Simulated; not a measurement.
# AlBH (quartet): correlated methods under varied settings at distance Al2–H3 = 1.880 Å

Aim: run AlBH (quartet) at one geometry under a spread of methods and options, and see what each costs and gives.

Method: the settings change from run to run; program: unnamed code, Gaussian basis.

21 further runs of the same task are left out: 2 for a mislabelled method, 16 that didn't finish, 3 set aside as unsound or not needed.

## (1) The geometry

The geometry derives from a PBE0/def2-TZVP stationary point (not a proven minimum). One bond is set to the value named and the two fragments are kept rigid.

3 atoms, charge 0, spin multiplicity 4.

Atoms are counted from 1 here; the program's logs count them from 0.

Bond lengths: B1–Al2 1.937 Å, Al2–H3 1.880 Å. Angles: B1–Al2–H3 180.0°.

## (2) NEVPT4(SD)(3,4)/6-31G*

Contents of in.yaml:

```yaml
crystal:
  periodic: [false, false, false]
  atoms:
    - {symbol: B, position_ang: [0.000000, 0.000000, 1.918000]}
    - {symbol: Al, position_ang: [0.000000, 0.000000, -0.019000]}
    - {symbol: H, position_ang: [0.000000, 0.000000, -1.899000]}
basis:
  gaussian: {orbitals: "6-31G*"}
magnetization: {spin_polarized: false, initial_magnetization: 3}
correlation: {method: fic_nevpt4_sd, electrons: outside_noble_gas, active_space: {window: {electrons: 3, orbitals: 4}}}
scf: {lower_state_search: off}
```

Started as:

```console
> dft run in.yaml --threads 1 --pin off --events-out ev --progress --plain --max-ram 2393MiB
```

Log:

```text
Functional definition: HF
  name "HF"
  cite "Fock, Z. Phys. 61, 126 (1930) doi:10.1007/BF01340294"
  parent pbe
  exchange = exact_x
  correlation = 0
these checks for a lower state are left out or cut short: stability, starts, cluster_reference, orbital_swaps, neighbouring_geometries, increment
336 factors; integrals over basis functions are off by at most 1.1e-3 eV
mean field evaluation 1: about -7263.5583 eV, gradient 6.8e0 eV
mean field evaluation 2: about -7263.5718 eV, gradient 6.8e0 eV
mean field evaluation 4: about -7264.9114 eV, gradient 2.4e0 eV
mean field evaluation 8: about -7265.1499 eV, gradient 5.3e-1 eV
mean field evaluation 16: about -7265.1606 eV, gradient 2.6e-6 eV
mean field -7265.16058351 eV, -266.9897269412 hartree, gradient 2.6e-6 eV, S^2 3.750000; 0 other end points of the search recorded, 0 dependent functions left out
reference -7265.16058351 eV, -266.9897269412 hartree; 11, 8 occupied and 25, 28 virtual orbitals, 336 factors
state -7265.16058351 eV, -266.9897269412 hartree
state -7265.16058351 eV, -266.9897269412 hartree; corrected -7268.25024600 eV, -267.1032699437 hartree
WARN: 1 active orbitals are nearly empty or full. The corrections depend on them more than the energy does, and are more stable in an active space without them
Total energy: -7268.25024600 eV, -267.1032699437 hartree
Checks for a lower state left out: stability, starts, cluster_reference, orbital_swaps, neighbouring_geometries, increment
```

Wall time 0.54 s (1 thread of Arm Neoverse V1, shared host).

From the report: 2 determinants; active occupations 1.00, 1.00, 1.00, 0.00. 

## (3) CCSD on UHF/STO-3G

Contents of in.yaml:

```yaml
crystal:
  periodic: [false, false, false]
  atoms:
    - {symbol: B, position_ang: [0.000000, 0.000000, 1.918000]}
    - {symbol: Al, position_ang: [0.000000, 0.000000, -0.019000]}
    - {symbol: H, position_ang: [0.000000, 0.000000, -1.899000]}
basis:
  gaussian: {orbitals: STO-3G, fitting: {mean_field: def2-universal-jkfit}}
magnetization: {spin_polarized: true, initial_magnetization: 3}
correlation: {method: ccsd, electrons: all}
```

Same command.

Log:

```text
Functional definition: HF
  name "HF"
  cite "Fock, Z. Phys. 61, 126 (1930) doi:10.1007/BF01340294"
  parent pbe
  exchange = exact_x
  correlation = 0
221 factors; integrals over basis functions are off by at most 7.0e-3 eV
mean field evaluation 1: about -7172.6687 eV, gradient 1.0e1 eV
mean field evaluation 2: about -7173.9787 eV, gradient 5.4e0 eV
mean field evaluation 4: about -7174.8481 eV, gradient 1.4e0 eV
mean field evaluation 8: about -7174.9600 eV, gradient 2.3e-1 eV
mean field evaluation 16: about -7174.9163 eV, gradient 7.3e-1 eV
mean field evaluation 32: about -7172.3464 eV, gradient 2.1e-1 eV
mean field evaluation 64: about -7172.3480 eV, gradient 6.5e-4 eV
mean field -7174.96801768 eV, -263.6752112818 hartree, gradient 6.6e-7 eV, S^2 3.753089; 4 other end points of the search recorded, 0 dependent functions left out
determinant -7174.96801768 eV, -263.6752112818 hartree, with singles and doubles -7177.38613408 eV, -263.7640754204 hartree
determinant -7172.34804416 eV, -263.5789290308 hartree, with singles and doubles -7174.02262545 eV, -263.6404687580 hartree
determinant -7171.47497690 eV, -263.5468444008 hartree, with singles and doubles -7173.28352849 eV, -263.6133074458 hartree
reference -7174.96801768 eV, -263.6752112818 hartree; 11, 8 occupied and 4, 7 virtual orbitals, 221 factors
second order -1.62696215 eV of doubles, -0.00000000 eV of singles
cycle   1  -2.41725879 eV  change    8.6e-4 eV  update   9.7e-4
cycle   2  -2.41647436 eV  change    7.8e-4 eV  update   6.4e-4
cycle   3  -2.41640954 eV  change    6.5e-5 eV  update   2.3e-4
cycle   4  -2.41656881 eV  change   -1.6e-4 eV  update   1.4e-4
cycle   5  -2.41672600 eV  change   -1.6e-4 eV  update   5.1e-5
cycle   6  -2.41676522 eV  change   -3.9e-5 eV  update   2.3e-5
cycle   7  -2.41676817 eV  change   -2.9e-6 eV  update   1.2e-5
WARN: the results are in doubt because among natural orbitals full CI differs from the method by -0.113 eV
Total energy: -7177.38478585 eV, -263.7640258739 hartree
In doubt: among natural orbitals full CI differs from the method by -0.113 eV
```

It took 0.54 s on 1 thread of Arm Neoverse V1, shared host.

From the report: ⟨S²⟩ of the determinant 3.753 (pure quartet: 3.75); correlation -2.4168 eV; T1 0.030; largest double amplitude 0.12. Mind the lines of doubt at the end of the log.

## (4) CASSCF(3,4)/STO-3G

Contents of in.yaml:

```yaml
crystal:
  periodic: [false, false, false]
  atoms:
    - {symbol: B, position_ang: [0.000000, 0.000000, 1.918000]}
    - {symbol: Al, position_ang: [0.000000, 0.000000, -0.019000]}
    - {symbol: H, position_ang: [0.000000, 0.000000, -1.899000]}
basis:
  gaussian: {orbitals: STO-3G}
magnetization: {spin_polarized: false, initial_magnetization: 3}
correlation: {active_space: {window: {electrons: 3, orbitals: 4}}}
accuracy: high
```

Same command.

Log:

```text
Functional definition: HF
  name "HF"
  cite "Fock, Z. Phys. 61, 126 (1930) doi:10.1007/BF01340294"
  parent pbe
  exchange = exact_x
  correlation = 0
244 factors; integrals over basis functions are off by at most 6.6e-9 eV
mean field evaluation 1: about -7172.4304 eV, gradient 1.2e1 eV
mean field evaluation 2: about -7172.4383 eV, gradient 1.2e1 eV
mean field evaluation 4: about -7174.1719 eV, gradient 4.6e0 eV
mean field evaluation 8: about -7174.9446 eV, gradient 3.9e-1 eV
mean field evaluation 16: about -7174.9455 eV, gradient 2.7e-8 eV
mean field -7174.94545947 eV, -263.6743822830 hartree, gradient 2.7e-8 eV, S^2 3.750000; 0 other end points of the search recorded, 0 dependent functions left out
reference -7174.94545947 eV, -263.6743822830 hartree; 11, 8 occupied and 4, 7 virtual orbitals, 244 factors
state -7174.94545947 eV, -263.6743822830 hartree
Total energy: -7174.94545947 eV, -263.6743822830 hartree
```

Run time: 0.12 s. Hardware: 1 thread of Arm Neoverse V1, shared host.

From the report: 4 determinants; active occupations 1.00, 1.00, 1.00, 0.00. With so small a space the active step adds no correlation: the energy is the mean field's.

## (5) CCSDT(Q)/B on UHF/6-31G

Contents of in.yaml:

```yaml
crystal:
  periodic: [false, false, false]
  atoms:
    - {symbol: B, position_ang: [0.000000, 0.000000, 1.918000]}
    - {symbol: Al, position_ang: [0.000000, 0.000000, -0.019000]}
    - {symbol: H, position_ang: [0.000000, 0.000000, -1.899000]}
basis:
  gaussian: {orbitals: 6-31G}
magnetization: {spin_polarized: true, initial_magnetization: 3}
correlation: {method: ccsdt_q_b, electrons: valence}
```

Same command.

Log:

```text
Functional definition: HF
  name "HF"
  cite "Fock, Z. Phys. 61, 126 (1930) doi:10.1007/BF01340294"
  parent pbe
  exchange = exact_x
  correlation = 0
500 factors; integrals over basis functions are off by at most 8.4e-8 eV
mean field evaluation 1: about -7263.3632 eV, gradient 5.8e0 eV
mean field evaluation 2: about -7263.3696 eV, gradient 5.8e0 eV
mean field evaluation 4: about -7264.5502 eV, gradient 1.8e0 eV
mean field evaluation 8: about -7264.7123 eV, gradient 1.9e-1 eV
mean field evaluation 16: about -7263.3632 eV, gradient 5.8e0 eV
mean field evaluation 32: about -7264.7151 eV, gradient 1.6e-6 eV
mean field evaluation 64: about -7261.9864 eV, gradient 2.9e-1 eV
mean field evaluation 96: about -7262.0729 eV, gradient 1.4e-2 eV
mean field -7264.71513389 eV, -266.9733569696 hartree, gradient 1.6e-6 eV, S^2 3.754933; 4 other end points of the search recorded, 0 dependent functions left out
determinant -7264.71513389 eV, -266.9733569696 hartree, with singles and doubles -7267.02120365 eV, -267.0581034703 hartree
determinant -7262.07286558 eV, -266.8762554003 hartree, with singles and doubles -7263.89918187 eV, -266.9433712858 hartree
determinant -7261.99031562 eV, -266.8732217453 hartree, with singles and doubles -7264.03527404 eV, -266.9483725809 hartree
6 core orbitals not correlated: weight in the atoms' cores, before any rotation towards them, 1.000 or more for the frozen orbitals, at most 0.000 for the correlated occupied ones
reference -7264.71513389 eV, -266.9733569696 hartree; 5, 2 occupied and 13, 16 virtual orbitals, 500 factors
second order -1.64407877 eV of doubles, -0.00000000 eV of singles
cycle   1  -2.02781909 eV  change   -3.8e-1 eV  update   7.8e-2
cycle   2  -2.33077600 eV  change   -3.0e-1 eV  update   4.2e-2
cycle   3  -2.38999244 eV  change   -5.9e-2 eV  update   1.8e-2
cycle   4  -2.40698443 eV  change   -1.7e-2 eV  update   9.6e-3
cycle   5  -2.41240997 eV  change   -5.4e-3 eV  update   4.0e-3
cycle   6  -2.41189033 eV  change    5.2e-4 eV  update   2.1e-3
cycle   7  -2.41164614 eV  change    2.4e-4 eV  update   1.1e-3
cycle   8  -2.41247394 eV  change   -8.3e-4 eV  update   5.8e-4
cycle   9  -2.41266349 eV  change   -1.9e-4 eV  update   3.4e-4
cycle  10  -2.41252333 eV  change    1.4e-4 eV  update   1.7e-4
cycle  11  -2.41254399 eV  change   -2.1e-5 eV  update   9.2e-5
cycle  12  -2.41257472 eV  change   -3.1e-5 eV  update   4.4e-5
cycle  13  -2.41260041 eV  change   -2.6e-5 eV  update   2.0e-5
cycle  14  -2.41259189 eV  change    8.5e-6 eV  update   1.1e-5
cycle  15  -2.41258227 eV  change    9.6e-6 eV  update   4.8e-6
cycle  16  -2.41258065 eV  change    1.6e-6 eV  update   2.4e-6
cycle  17  -2.41258125 eV  change   -6.0e-7 eV  update   1.3e-6
cycle  18  -2.41258199 eV  change   -7.4e-7 eV  update   6.6e-7
perturbative correction -0.00691487 eV, -0.0002541167 hartree
Total energy: -7267.13463074 eV, -267.0622718391 hartree
```

Run time: 2.2 s. Hardware: 1 thread of Arm Neoverse V1, shared host.

From the report: ⟨S²⟩ of the determinant 3.755 (pure quartet: 3.75); correlation -2.4195 eV; T1 0.030; largest double amplitude 0.10.

## (6) CCSDT(Q) on ROHF/6-31G*

Contents of in.yaml:

```yaml
crystal:
  periodic: [false, false, false]
  atoms:
    - {symbol: B, position_ang: [0.000000, 0.000000, 1.918000]}
    - {symbol: Al, position_ang: [0.000000, 0.000000, -0.019000]}
    - {symbol: H, position_ang: [0.000000, 0.000000, -1.899000]}
basis:
  gaussian: {orbitals: "6-31G*"}
magnetization: {spin_polarized: false, initial_magnetization: 3}
hamiltonian: {pseudopotentials: {relativity: none}}
correlation: {method: ccsdt_q, electrons: outside_noble_gas}
```

Same command.

Log:

```text
Functional definition: HF
  name "HF"
  cite "Fock, Z. Phys. 61, 126 (1930) doi:10.1007/BF01340294"
  parent pbe
  exchange = exact_x
  correlation = 0
598 factors; integrals over basis functions are off by at most 2.3e-7 eV
mean field evaluation 1: about -7263.5525 eV, gradient 6.8e0 eV
mean field evaluation 2: about -7263.5696 eV, gradient 6.9e0 eV
mean field evaluation 4: about -7264.9119 eV, gradient 2.4e0 eV
mean field evaluation 8: about -7265.1498 eV, gradient 5.3e-1 eV
mean field evaluation 16: about -7265.1606 eV, gradient 2.1e-6 eV
mean field evaluation 32: about -7262.4192 eV, gradient 2.5e-1 eV
mean field evaluation 64: about -7262.3305 eV, gradient 1.6e0 eV
mean field evaluation 96: about -7262.4231 eV, gradient 4.9e-3 eV
mean field -7265.16060798 eV, -266.9897278404 hartree, gradient 2.1e-6 eV, S^2 3.750000; 2 other end points of the search recorded, 0 dependent functions left out
determinant -7265.16060798 eV, -266.9897278404 hartree, with singles and doubles -7268.29407692 eV, -267.1048807002 hartree
determinant -7262.42306883 eV, -266.8891251324 hartree, with singles and doubles -7265.56888585 eV, -267.0047317756 hartree
determinant -7262.36766086 eV, -266.8870889272 hartree, with singles and doubles -7265.22621116 eV, -266.9921387130 hartree
6 core orbitals not correlated: weight in the atoms' cores, before any rotation towards them, 1.000 or more for the frozen orbitals, at most 0.000 for the correlated occupied ones
reference -7265.16060798 eV, -266.9897278404 hartree; 5, 2 occupied and 25, 28 virtual orbitals, 598 factors
second order -2.40073714 eV of doubles, -0.02315721 eV of singles
cycle   1  -2.85559409 eV  change   -4.3e-1 eV  update   8.2e-2
cycle   2  -3.21092067 eV  change   -3.6e-1 eV  update   4.5e-2
cycle   3  -3.30216980 eV  change   -9.1e-2 eV  update   2.4e-2
cycle   4  -3.31090857 eV  change   -8.7e-3 eV  update   1.2e-2
cycle   5  -3.32336096 eV  change   -1.2e-2 eV  update   5.7e-3
cycle   6  -3.32426852 eV  change   -9.1e-4 eV  update   3.0e-3
cycle   7  -3.32396798 eV  change    3.0e-4 eV  update   1.5e-3
cycle   8  -3.32504599 eV  change   -1.1e-3 eV  update   8.8e-4
cycle   9  -3.32536058 eV  change   -3.1e-4 eV  update   4.7e-4
cycle  10  -3.32495734 eV  change    4.0e-4 eV  update   2.5e-4
cycle  11  -3.32517596 eV  change   -2.2e-4 eV  update   1.3e-4
cycle  12  -3.32525757 eV  change   -8.2e-5 eV  update   6.7e-5
cycle  13  -3.32530456 eV  change   -4.7e-5 eV  update   2.9e-5
cycle  14  -3.32529904 eV  change    5.5e-6 eV  update   1.5e-5
cycle  15  -3.32527945 eV  change    2.0e-5 eV  update   7.6e-6
cycle  16  -3.32527930 eV  change    1.5e-7 eV  update   3.4e-6
cycle  17  -3.32528005 eV  change   -7.5e-7 eV  update   1.9e-6
cycle  18  -3.32528142 eV  change   -1.4e-6 eV  update   8.9e-7
cycle  19  -3.32528221 eV  change   -7.9e-7 eV  update   4.3e-7
perturbative correction -0.00974341 eV, -0.0003580638 hartree
Total energy: -7268.49563360 eV, -267.1122877714 hartree
```

Run time: 4.7 s. Hardware: 1 thread of Arm Neoverse V1, shared host.

From the report: correlation -3.3350 eV; T1 0.040; largest double amplitude 0.10.

[end of part 1 of 2]
